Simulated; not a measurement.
# C₄H₉ClO: up Jacob's ladder to CCSD(T)

How much do the methods differ for C₄H₉ClO? The plan is to run it at one geometry with functionals of several rungs and with coupled cluster, and see how far each lands from CCSD(T) at the basis-set limit for the atomisation energy.

Computed with an electronic-structure code, Gaussian basis. Level: functionals in def2-TZVPP, the program's frozen cores in correlated methods.

The runs, in order: LDA (SPW92), PBE-D4, revPBE-D4, BLYP-D4, r2SCAN-D4, B97M-V, PBE0-D4, B3LYP-D4, r2SCANh-D4, r2SCAN0-D4, HSE06-D4, BHLYP-D4, CAM-B3LYP-D4, LC-ωPBE, ωB97X-V, ωB97M-V, B2PLYP, PBE-QIDH; CCSD(T)/def2-SVP; CCSD(T)/def2-TZVPP; MP2/def2-QZVPP; extrapolation to the limit; RPA on PBE.

### 1 The relaxed structure

The geometry comes from an earlier relaxation with PBE0-D4 in a triple-zeta def2 set; it is a stationary point, not always the lowest conformer.

15 atoms, charge 0, spin multiplicity 1.

Atoms are counted from 1 here; the program's logs count them from 0.

Bond lengths: C1–C2 1.507 Å, C1–H7 1.092 Å, C1–H8 1.092 Å, C1–H9 1.092 Å, C2–O3 1.411 Å, C2–H10 1.099 Å, C2–H11 1.100 Å, O3–C4 1.402 Å, C4–C5 1.517 Å, C4–H12 1.098 Å, C4–H13 1.092 Å, C5–Cl6 1.780 Å, C5–H14 1.089 Å, C5–H15 1.089 Å. Angles: C2–C1–H7 110.6°, C2–C1–H8 110.5°, C2–C1–H9 110.3°, H7–C1–H8 108.3°, H7–C1–H9 108.5°, H8–C1–H9 108.6°, C1–C2–O3 108.5°, C1–C2–H10 110.2°, C1–C2–H11 110.7°, O3–C2–H10 110.9°, O3–C2–H11 109.5°, H10–C2–H11 107.2°, C2–O3–C4 114.3°, O3–C4–C5 111.3°, O3–C4–H12 111.3°, O3–C4–H13 107.3°, C5–C4–H12 109.8°, C5–C4–H13 109.2° and more.

As a file:

```mol
C4H9ClO
  3D, bonds by distance, orders not assigned

 15 14  0  0  0  0  0  0  0  0999 V2000
    0.4464   -2.3431   -0.0716 C   0  0
    0.6641   -0.8534   -0.0154 C   0  0
   -0.4483   -0.2167   -0.6060 O   0  0
   -0.3514    1.1813   -0.6593 C   0  0
   -0.8054    1.8149    0.6426 C   0  0
   -0.7015    3.5878    0.5233 Cl  0  0
   -0.4537   -2.6213    0.4799 H   0  0
    0.3314   -2.6746   -1.1052 H   0  0
    1.2974   -2.8671    0.3687 H   0  0
    0.7933   -0.5284    1.0268 H   0  0
    1.5784   -0.5732   -0.5594 H   0  0
    0.6730    1.5014   -0.8921 H   0  0
   -1.0002    1.5208   -1.4700 H   0  0
   -0.1815    1.5139    1.4830 H   0  0
   -1.8421    1.5576    0.8548 H   0  0
  1  2  8  0
  2  3  8  0
  3  4  8  0
  4  5  8  0
  5  6  8  0
  1  7  8  0
  1  8  8  0
  1  9  8  0
  2 10  8  0
  2 11  8  0
  4 12  8  0
  4 13  8  0
  5 14  8  0
  5 15  8  0
M  END
```

### 2 LDA

This LDA is Slater exchange with PW92 correlation.

Contents of in.yaml:

```yaml
crystal:
  periodic: [false, false, false]
  atoms:
    - {symbol: C, position_ang: [0.446402, -2.343122, -0.071559]}
    - {symbol: C, position_ang: [0.664135, -0.853372, -0.015423]}
    - {symbol: O, position_ang: [-0.448278, -0.216684, -0.606024]}
    - {symbol: C, position_ang: [-0.351401, 1.181287, -0.659320]}
    - {symbol: C, position_ang: [-0.805375, 1.814932, 0.642585]}
    - {symbol: Cl, position_ang: [-0.701489, 3.587814, 0.523268]}
    - {symbol: H, position_ang: [-0.453725, -2.621279, 0.479904]}
    - {symbol: H, position_ang: [0.331385, -2.674553, -1.105215]}
    - {symbol: H, position_ang: [1.297389, -2.867102, 0.368682]}
    - {symbol: H, position_ang: [0.793291, -0.528409, 1.026755]}
    - {symbol: H, position_ang: [1.578368, -0.573158, -0.559437]}
    - {symbol: H, position_ang: [0.673043, 1.501418, -0.892090]}
    - {symbol: H, position_ang: [-1.000201, 1.520751, -1.469965]}
    - {symbol: H, position_ang: [-0.181470, 1.513867, 1.483039]}
    - {symbol: H, position_ang: [-1.842075, 1.557598, 0.854789]}
basis:
  gaussian: {orbitals: def2-TZVPP}
hamiltonian: {xc: lda}
output: {orbitals: {seedname: orbitals}}
```

On the command line:

```console
$ dft run in.yaml --threads 2 --pin off --events-out ev --progress --plain --max-ram 22528MiB --backend cuda --devices 0, --max-vram 18GiB
```

Further steps of the session: PBE-D4 (GGA); revPBE-D4 (GGA); BLYP-D4 (GGA); r2SCAN-D4 (meta-GGA); B97M-V (meta-GGA); PBE0-D4 (hybrid); B3LYP-D4 (hybrid); r2SCANh-D4 (hybrid); r2SCAN0-D4 (hybrid); HSE06-D4 (hybrid); BHLYP-D4 (hybrid); CAM-B3LYP-D4 (range-separated); LC-ωPBE (range-separated); ωB97X-V (range-separated); ωB97M-V (range-separated); B2PLYP (double hybrid); PBE-QIDH (double hybrid); CCSD(T) in def2-SVP; CCSD(T) in def2-TZVPP; MP2 in def2-QZVPP; RPA on PBE orbitals.

**Question.** What will the summary of the whole plan be? Wanted: atomisation energy, CCSD(T)/CBS; farthest beyond LDA; mean size of error, GGA; mean size of error, meta-GGA; mean size of error, hybrid; mean size of error, range-separated; mean size of error, double hybrid; gap, smallest and largest; T1 diagnostic.

**Answer**, as computed:

| quantity | value |
| --- | --- |
| atomisation energy, CCSD(T)/CBS | 59.437 eV |
| functionals within 0.297 eV (0.5 %) | revPBE-D4, BLYP-D4, r2SCAN-D4, B97M-V, B3LYP-D4, r2SCANh-D4, CAM-B3LYP-D4, LC-ωPBE, ωB97X-V, ωB97M-V, PBE-QIDH |
| farthest beyond LDA | BHLYP-D4 (-1.687 eV) |
| mean size of error, GGA | 0.567 eV |
| mean size of error, meta-GGA | 0.100 eV |
| mean size of error, hybrid | 0.549 eV |
| mean size of error, range-separated | 0.153 eV |
| mean size of error, double hybrid | 0.397 eV |
| gap, smallest and largest | 5.63 eV (LDA (SPW92)), 13.38 eV (LC-ωPBE) |
| T1 diagnostic | 0.0098 |
| triples share of the correlation energy | 3.8 % |

**Reading.** The LDA atomisation energy is off by 8.802 eV (15 %): it overbinds. PBE-D4 is off by +1.310 eV. Double hybrids carry the basis error of their MP2 part in triple zeta, and no dispersion term here, so their miss is partly the set-up's. The rungs meta-GGA, range-separated miss on average by less than the doubt on the reference (0.297 eV), so they tie. The reference freezes the cores and leaves out relativity and excitations past (T), so misses under about 0.297 eV can't be ranked. Hartree-Fock recovers 74 % of the binding; the rest is correlation. CCSD(T) in def2-SVP is off by -2.623 eV, worse than the median functional, from the basis alone. The gap grows from 5.6 to 13.4 eV across the functionals, mostly with the share of exact exchange. Against the measured enthalpy of formation, CCSD(T)/CBS is off by +0.347 eV and PBE-D4 by -0.962 eV. Left out at every level are anharmonicity, which would lower the calculated values a little, and the spin-orbit lowering of the C, O, Cl atoms, which would raise them by several kJ/mol an atom or more for Cl, Br and I; core-valence correlation, missing in the reference, would lower it.

**Sources of the measured values.**

From CRC Handbook of Chemistry and Physics, for the gas of C4H9ClO at 298.15 K: enthalpy of formation -301.3 kJ/mol.

Time and hardware: 23 of the runs behind this (inputs of 15 atoms) took 1.7 s to 2.4 min of wall time each (median 3.1 s), on one NVIDIA H100 GPU, with 2 threads of AMD EPYC 7R13. Among them: CCSD(T)/def2-SVP single point, 1.7 s; LC-wPBE/def2-TZVPP single point, 2.2 s; r2SCANh-D4/def2-TZVPP single point, 2.7 s; PBE-D4/def2-TZVPP single point, 3.4 s; r2SCAN0-D4/def2-TZVPP single point, 3.7 s; PBE0-D4/def2-TZVP vibrational analysis, 2.4 min. The times give a sense of scale, and aren't a controlled comparison. The hosts and some GPUs were shared with other jobs. The program was a development build.
